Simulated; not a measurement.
**HCl (singlet): correlated methods under varied settings at distance Cl1–H2 = 2.329 Å**

What do other methods and options give for HCl (singlet) at this geometry, and how long do they take?

Program: an electronic-structure code, Gaussian basis. Level of theory: the settings change from run to run. These are calculated values, not measurements.

17 further runs of the same task are left out: 12 that didn't finish, 5 set aside as unsound or not needed.

**1. The system**

The geometry derives from a PBE0/def2-TZVP stationary point (not a proven minimum). One bond is set to the value named and the two fragments are kept rigid.

2 atoms, charge 0, spin multiplicity 1.

Atoms are counted from 1 here; the program's logs count them from 0.

No contacts short enough for the rule that draws bonds.

As a file:

```
Cl    0.0000    0.0000    0.0000
H     0.0000    0.0000    2.3290
```

**2. CISDT/cc-pVDZ**

in.yaml

```yaml
crystal:
  periodic: [false, false, false]
  atoms:
    - {symbol: Cl, position_ang: [0.000000, 0.000000, 0.000000]}
    - {symbol: H, position_ang: [0.000000, 0.000000, 2.329000]}
basis:
  gaussian: {orbitals: cc-pVDZ}
correlation: {active_space: {ras: {orbitals: [4, 0, 14], electrons: 8, max_holes: 3, max_particles: 3}, fixed_orbitals: true}}
output: {forces: true}
```

On the command line:

```
> dft run in.yaml --threads 1 --pin off --events-out ev --progress --plain --max-ram 2393MiB
```

The log of the run:

```text
Functional definition: HF
  name "HF"
  cite "Fock, Z. Phys. 61, 126 (1930) doi:10.1007/BF01340294"
  parent pbe
  exchange = exact_x
  correlation = 0
239 factors; integrals over basis functions are off by at most 7.1e-4 eV
mean field evaluation 1: about -12512.7884 eV, gradient 1.7e1 eV
mean field evaluation 2: about -12512.7883 eV, gradient 1.7e1 eV
mean field evaluation 4: about -12514.8930 eV, gradient 3.0e0 eV
mean field evaluation 8: about -12514.9326 eV, gradient 1.2e-5 eV
mean field -12514.93264016 eV, -459.9152915997 hartree, gradient 2.6e-6 eV, S^2 0.000000; 0 other end points of the search recorded, 0 dependent functions left out
reference -12514.93264016 eV, -459.9152915997 hartree; 9, 9 occupied and 14, 14 virtual orbitals, 239 factors
state -12520.20731587 eV, -460.1091323569 hartree
the calculation of the forces begins
Total energy: -12520.20731587 eV, -460.1091323569 hartree
Atom 0 at     0.000000     0.000000     0.000000 Å, force     0.000000     0.000000     2.501531 eV/Å
Atom 1 at     0.000000     0.000000     2.329000 Å, force    -0.000000    -0.000000    -2.501531 eV/Å
Dipole moment:     0.000000    -0.000000     0.240015 e Å
```

Run time: 0.84 s. Hardware: 1 thread of Arm Neoverse V1, shared host.

From the report: 17,199 determinants.

**3. MP2 on UHF/def2-SVP**

in.yaml

```yaml
crystal:
  periodic: [false, false, false]
  atoms:
    - {symbol: Cl, position_ang: [0.000000, 0.000000, 0.000000]}
    - {symbol: H, position_ang: [0.000000, 0.000000, 2.329000]}
basis:
  gaussian: {orbitals: def2-SVP}
magnetization: {spin_polarized: true, initial_magnetization: 0}
correlation: {method: mp2, electrons: outside_noble_gas}
accuracy: high
```

Same command.

The log of the run, shortened:

```text
Functional definition: HF
  name "HF"
  cite "Fock, Z. Phys. 61, 126 (1930) doi:10.1007/BF01340294"
  parent pbe
[...]
341 factors; integrals over basis functions are off by at most 3.8e-9 eV
[...]
mean field -12512.47358280 eV, -459.8249229087 hartree, gradient 3.0e-8 eV, S^2 0.864185; 15 other end points of the search recorded, 0 dependent functions left out
5 core orbitals not correlated: weight in the atoms' cores, before any rotation towards them, 1.000 or more for the frozen orbitals, at most 0.000 for the correlated occupied ones
reference -12512.47358280 eV, -459.8249229087 hartree; 4, 4 occupied and 14, 14 virtual orbitals, 341 factors
second order -3.06765419 eV of doubles, -0.00000000 eV of singles
Total energy: -12515.54123699 eV, -459.9376571209 hartree
```

It took 0.42 s on 1 thread of Arm Neoverse V1, shared host.

From the report: ⟨S²⟩ of the determinant 0.864 (pure singlet: 0.00). The determinant is far from a pure spin state, so its energy mixes those of several spin states (harmless only where they are near-degenerate, as at dissociation).

**4. CCSD(T) on RHF/def2-SVP**

in.yaml

```yaml
crystal:
  periodic: [false, false, false]
  atoms:
    - {symbol: Cl, position_ang: [0.000000, 0.000000, 0.000000]}
    - {symbol: H, position_ang: [0.000000, 0.000000, 2.329000]}
basis:
  gaussian: {orbitals: def2-SVP}
magnetization: {spin_polarized: false}
correlation: {method: ccsd_t, electrons: outside_noble_gas}
accuracy: high
```

Launched as before.

The log of the run, shortened:

```text
Functional definition: HF
  name "HF"
  cite "Fock, Z. Phys. 61, 126 (1930) doi:10.1007/BF01340294"
  parent pbe
[...]
341 factors; integrals over basis functions are off by at most 3.8e-9 eV
[...]
mean field -12510.78014533 eV, -459.7626902295 hartree, gradient 4.7e-8 eV, S^2 0.000000; 0 other end points of the search recorded, 0 dependent functions left out; unrestricted orbitals would lower it
unrestricted determinant -12512.47358279 eV, -459.8249229082 hartree, S^2 0.8642
5 core orbitals not correlated: weight in the atoms' cores, before any rotation towards them, 1.000 or more for the frozen orbitals, at most 0.000 for the correlated occupied ones
reference -12510.78014533 eV, -459.7626902295 hartree; 4, 4 occupied and 14, 14 virtual orbitals, 341 factors
second order -4.49503249 eV of doubles, -0.00000000 eV of singles
cycle   1  -4.83137475 eV  change   -6.9e-1 eV  update   9.7e-2
[...]
cycle  22  -5.46782584 eV  change   2.5e-10 eV  update  7.3e-11
perturbative correction -0.23657894 eV, -0.0086941158 hartree
WARN: these amplitudes may be one of several solutions (largest doubles amplitude 0.40, level shift 2.22 eV)
Total energy: -12516.48455011 eV, -459.9723232386 hartree
```

Wall time 0.33 s (1 thread of Arm Neoverse V1, shared host).

From the report: correlation -5.7044 eV; T1 0.028; largest double amplitude 0.40. The report flags that the cluster equations may have other roots.

**5. CCSD on RHF/def2-SVPD**

in.yaml

```yaml
crystal:
  periodic: [false, false, false]
  atoms:
    - {symbol: Cl, position_ang: [0.000000, 0.000000, 0.000000]}
    - {symbol: H, position_ang: [0.000000, 0.000000, 2.329000]}
basis:
  gaussian: {orbitals: def2-SVPD}
magnetization: {spin_polarized: false}
correlation: {method: ccsd, electrons: outside_noble_gas}
scf: {lower_state_search: off}
output: {forces: true}
```

Launched as before.

The log of the run, shortened:

```text
Functional definition: HF
  name "HF"
  cite "Fock, Z. Phys. 61, 126 (1930) doi:10.1007/BF01340294"
  parent pbe
[...]
324 factors; integrals over basis functions are off by at most 5.5e-4 eV
[...]
mean field -12511.09217199 eV, -459.7741569976 hartree, gradient 4.2e-6 eV, S^2 0.000000; 0 other end points of the search recorded, 0 dependent functions left out; unrestricted orbitals would lower it
5 core orbitals not correlated: weight in the atoms' cores, before any rotation towards them, 1.000 or more for the frozen orbitals, at most 0.000 for the correlated occupied ones
reference -12511.09217199 eV, -459.7741569976 hartree; 4, 4 occupied and 26, 26 virtual orbitals, 324 factors
second order -4.94568125 eV of doubles, -0.00000000 eV of singles
cycle   1  -5.26076289 eV  change   -5.5e-1 eV  update   9.4e-2
[...]
cycle  11  -5.76306291 eV  change    1.0e-6 eV  update   2.0e-6
WARN: these amplitudes may be one of several solutions (largest doubles amplitude 0.35, level shift 1.23 eV)
[...]
Total energy: -12516.85523490 eV, -459.9859456533 hartree
Atom 0 at     0.000000     0.000000     0.000000 Å, force    -0.000000    -0.000000     2.433075 eV/Å
Atom 1 at     0.000000     0.000000     2.329000 Å, force    -0.000000     0.000000    -2.433075 eV/Å
Dipole moment:     0.000000     0.000000     0.245226 e Å
Checks for a lower state left out: starts, cluster_reference, orbital_swaps, neighbouring_geometries, increment
```

Run time: 0.36 s. Hardware: 1 thread of Arm Neoverse V1, shared host.

From the report: correlation -5.7631 eV; T1 0.031; largest double amplitude 0.35. The report flags that the cluster equations may have other roots.

**6. CASSCF(2,7)/6-31G***

in.yaml

```yaml
crystal:
  periodic: [false, false, false]
  atoms:
    - {symbol: Cl, position_ang: [0.000000, 0.000000, 0.000000]}
    - {symbol: H, position_ang: [0.000000, 0.000000, 2.329000]}
basis:
  gaussian: {orbitals: "6-31G*"}
correlation: {active_space: {window: {electrons: 2, orbitals: 7}}}
scf: {lower_state_search: off}
```

Launched as before.

The log of the run:

```text
Functional definition: HF
  name "HF"
  cite "Fock, Z. Phys. 61, 126 (1930) doi:10.1007/BF01340294"
  parent pbe
  exchange = exact_x
  correlation = 0
these checks for a lower state are left out or cut short: stability, starts, cluster_reference, orbital_swaps, neighbouring_geometries, increment
199 factors; integrals over basis functions are off by at most 1.7e-4 eV
mean field evaluation 1: about -12512.0666 eV, gradient 1.7e1 eV
mean field evaluation 2: about -12512.0665 eV, gradient 1.7e1 eV
mean field evaluation 4: about -12514.2248 eV, gradient 3.0e0 eV
mean field evaluation 8: about -12514.2663 eV, gradient 1.3e-5 eV
mean field -12514.26625795 eV, -459.8908025053 hartree, gradient 1.9e-6 eV, S^2 0.000000; 0 other end points of the search recorded, 0 dependent functions left out
reference -12514.26625795 eV, -459.8908025053 hartree; 9, 9 occupied and 12, 12 virtual orbitals, 199 factors
state -12516.36569194 eV, -459.9679552814 hartree
Total energy: -12516.36569194 eV, -459.9679552814 hartree
Checks for a lower state left out: stability, starts, cluster_reference, orbital_swaps, neighbouring_geometries, increment
```

Run time: 0.24 s. Hardware: 1 thread of Arm Neoverse V1, shared host.

From the report: 49 determinants; active occupations 1.64, 0.36, 0.00, 0.00, 0.00, 0.00, 0.00.

**7. NEVPT2(4,3)/def2-SVPD**

in.yaml

```yaml
crystal:
  periodic: [false, false, false]
  atoms:
    - {symbol: Cl, position_ang: [0.000000, 0.000000, 0.000000]}
    - {symbol: H, position_ang: [0.000000, 0.000000, 2.329000]}
basis:
  gaussian: {orbitals: def2-SVPD}
hamiltonian: {pseudopotentials: {relativity: none}}
correlation: {method: sc_nevpt2, electrons: valence, active_space: {window: {electrons: 4, orbitals: 3}}}
accuracy: high
```

Same command.

The log of the run:

```text
Functional definition: HF
  name "HF"
  cite "Fock, Z. Phys. 61, 126 (1930) doi:10.1007/BF01340294"
  parent pbe
  exchange = exact_x
  correlation = 0
561 factors; integrals over basis functions are off by at most 3.6e-9 eV
mean field evaluation 1: about -12509.0274 eV, gradient 1.7e1 eV
mean field evaluation 2: about -12509.0277 eV, gradient 1.7e1 eV
mean field evaluation 4: about -12511.0424 eV, gradient 2.9e0 eV
mean field evaluation 8: about -12511.0922 eV, gradient 1.4e-4 eV
mean field evaluation 16: about -12507.1605 eV, gradient 1.1e1 eV
mean field -12511.09217719 eV, -459.7741571890 hartree, gradient 4.2e-8 eV, S^2 0.000000; 1 other end points of the search recorded, 0 dependent functions left out; unrestricted orbitals would lower it
reference -12511.09217719 eV, -459.7741571890 hartree; 9, 9 occupied and 26, 26 virtual orbitals, 561 factors
state -12513.07807174 eV, -459.8471374674 hartree
state -12513.07807174 eV, -459.8471374674 hartree; corrected -12516.64107437 eV, -459.9780753991 hartree
Total energy: -12516.64107437 eV, -459.9780753991 hartree
```

It took 0.72 s on 1 thread of Arm Neoverse V1, shared host.

From the report: 9 determinants; active occupations 2.00, 1.64, 0.36.

**8. HF/aug-cc-pVDZ**

in.yaml

```yaml
crystal:
  periodic: [false, false, false]
  atoms:
    - {symbol: Cl, position_ang: [0.000000, 0.000000, 0.000000]}
    - {symbol: H, position_ang: [0.000000, 0.000000, 2.329000]}
basis:
  gaussian: {orbitals: aug-cc-pVDZ}
magnetization: {spin_polarized: true, initial_magnetization: 0}
hamiltonian: {xc: hf, pseudopotentials: {relativity: none}}
output: {orbitals: {seedname: orbitals}}
```

Same command.

The log of the run:

```text
Functional definition: HF
  name "HF"
  cite "Fock, Z. Phys. 61, 126 (1930) doi:10.1007/BF01340294"
  parent pbe
  exchange = exact_x
  correlation = 0
349 factors; integrals over basis functions are off by at most 6.7e-4 eV
mean field evaluation 1: about -12513.0407 eV, gradient 1.2e1 eV
mean field evaluation 2: about -12513.0407 eV, gradient 1.2e1 eV
mean field evaluation 4: about -12515.0054 eV, gradient 2.0e0 eV
mean field evaluation 8: about -12515.0564 eV, gradient 1.1e-4 eV
mean field evaluation 16: about -12516.6590 eV, gradient 8.9e-2 eV
mean field evaluation 32: about -12514.7447 eV, gradient 1.4e1 eV
mean field evaluation 64: about -12516.1751 eV, gradient 1.2e-4 eV
mean field -12516.65910620 eV, -459.9787380565 hartree, gradient 2.4e-5 eV, S^2 0.861259; 6 other end points of the search recorded, 0 dependent functions left out
reference -12516.65910620 eV, -459.9787380565 hartree; 9, 9 occupied and 27, 27 virtual orbitals, 349 factors
Total energy: -12516.65910620 eV, -459.9787380565 hartree
```

Wall time 0.42 s (1 thread of Arm Neoverse V1, shared host).

From the report: ⟨S²⟩ of the determinant 0.861 (pure singlet: 0.00). The determinant is far from a pure spin state, so its energy mixes those of several spin states (harmless only where they are near-degenerate, as at dissociation).

**9. CISD/cc-pVTZ**

in.yaml

```yaml
crystal:
  periodic: [false, false, false]
  atoms:
    - {symbol: Cl, position_ang: [0.000000, 0.000000, 0.000000]}
    - {symbol: H, position_ang: [0.000000, 0.000000, 2.329000]}
basis:
  gaussian: {orbitals: cc-pVTZ, point_charges: [{charge: 1.00, position_ang: [3.327, 0.370, -0.952]}]}
hamiltonian: {pseudopotentials: {relativity: none}}
correlation: {active_space: {ras: {orbitals: [4, 0, 39], electrons: 8, max_holes: 2, max_particles: 2}, fixed_orbitals: true}}
scf: {lower_state_search: off}
output: {forces: true}
```

Launched as before.

The log of the run, shortened:

```text
Functional definition: HF
  name "HF"
  cite "Fock, Z. Phys. 61, 126 (1930) doi:10.1007/BF01340294"
  parent pbe
[...]
267 factors; integrals over basis functions are off by at most 2.2e-3 eV
[...]
mean field -12515.77031815 eV, -459.9460756983 hartree, gradient 1.8e-6 eV, S^2 0.000000; 0 other end points of the search recorded, 0 dependent functions left out
reference -12515.77031815 eV, -459.9460756983 hartree; 9, 9 occupied and 39, 39 virtual orbitals, 267 factors
state -12522.06075767 eV, -460.1772450866 hartree
[...]
Total energy: -12522.06075767 eV, -460.1772450866 hartree
Atom 0 at     0.000000     0.000000     0.000000 Å, force     0.261762     0.029111     3.143536 eV/Å
Atom 1 at     0.000000     0.000000     2.329000 Å, force    -0.015813    -0.001759    -3.202844 eV/Å
Dipole moment:    -0.115435    -0.012838     0.499486 e Å
Checks for a lower state left out: starts, cluster_reference, orbital_swaps, neighbouring_geometries, increment
```

It took 1.3 s on 1 thread of Arm Neoverse V1, shared host.

From the report: 33,541 determinants.

**10. CASCI(6,7)/cc-pVDZ**

in.yaml

```yaml
crystal:
  periodic: [false, false, false]
  atoms:
    - {symbol: Cl, position_ang: [0.000000, 0.000000, 0.000000]}
    - {symbol: H, position_ang: [0.000000, 0.000000, 2.329000]}
basis:
  gaussian: {orbitals: cc-pVDZ}
correlation: {active_space: {window: {electrons: 6, orbitals: 7}, fixed_orbitals: true, states: [{multiplicity: 1, weights: [1, 1]}]}}
scf: {lower_state_search: full}
output: {forces: true}
```

The command is unchanged.

The log of the run, shortened:

```text
Functional definition: HF
  name "HF"
  cite "Fock, Z. Phys. 61, 126 (1930) doi:10.1007/BF01340294"
  parent pbe
[...]
394 factors; integrals over basis functions are off by at most 9.5e-8 eV
[...]
mean field -12514.93264919 eV, -459.9152919317 hartree, gradient 2.6e-6 eV, S^2 0.000000; 0 other end points of the search recorded, 0 dependent functions left out
reference -12514.93264919 eV, -459.9152919317 hartree; 9, 9 occupied and 14, 14 virtual orbitals, 394 factors
state -12517.24718884 eV, -460.0003496950 hartree
state -12515.90323854 eV, -459.9509604326 hartree
[...]
Total energy: -12516.57521369 eV, -459.9756550638 hartree
Atom 0 at     0.000000     0.000000     0.000000 Å, force     0.000000    -0.000000     0.510886 eV/Å
Atom 1 at     0.000000     0.000000     2.329000 Å, force    -0.000000     0.000000    -0.510886 eV/Å
Dipole moment:     0.000000    -0.000000     0.002133 e Å
```

Wall time 0.27 s (1 thread of Arm Neoverse V1, shared host).

From the report: 321 determinants; active occupations (of the averaged states) 1.99, 1.75, 1.50, 0.75, 0.01, 0.00, 0.00.

**11. The runs in one table**

Where basis and cores are those of an earlier FCI/cc-pVDZ run (-12520.6826 eV), and the state is the same kind, the miss against it is given. † marks a result that the program doubts.

| level | correlated | functions | energy (eV) | from FCI (meV) | time |
| --- | --- | --- | --- | --- | --- |
| CISDT/cc-pVDZ | outside noble gas | 23 | -12520.2073 | 475.3 | 0.84 s |
| MP2 on UHF/def2-SVP | outside noble gas | 23 | -12515.5412 |  | 0.42 s |
| CCSD(T) on RHF/def2-SVP † | outside noble gas | 23 | -12516.4846 |  | 0.33 s |
| CCSD on RHF/def2-SVPD † | outside noble gas | 35 | -12516.8552 |  | 0.36 s |
| CASSCF(2,7)/6-31G* |  | 21 | -12516.3657 |  | 0.24 s |
| NEVPT2(4,3)/def2-SVPD | valence | 35 | -12516.6411 |  | 0.72 s |
| HF/aug-cc-pVDZ |  | 36 | -12516.6591 |  | 0.42 s |
| CISD/cc-pVTZ (beside a point charge) | valence | 48 | -12522.0608 |  | 1.3 s |
| CASCI(6,7)/cc-pVDZ (mean of several states) |  | 23 | -12516.5752 |  | 0.27 s |

**12. Summary of results**

```
quantity                                        value
    runs                                            9
quickest                   CASSCF(2,7)/6-31G*, 0.24 s
 slowest  CISD/cc-pVTZ (beside a point charge), 1.3 s
```

**Reading.** Total energies in different bases, with other cores or another treatment of relativity can't be set against each other. CISD/cc-pVTZ (beside a point charge) took 6 times as long as CASSCF(2,7)/6-31G*; the jobs differ in more than the method.
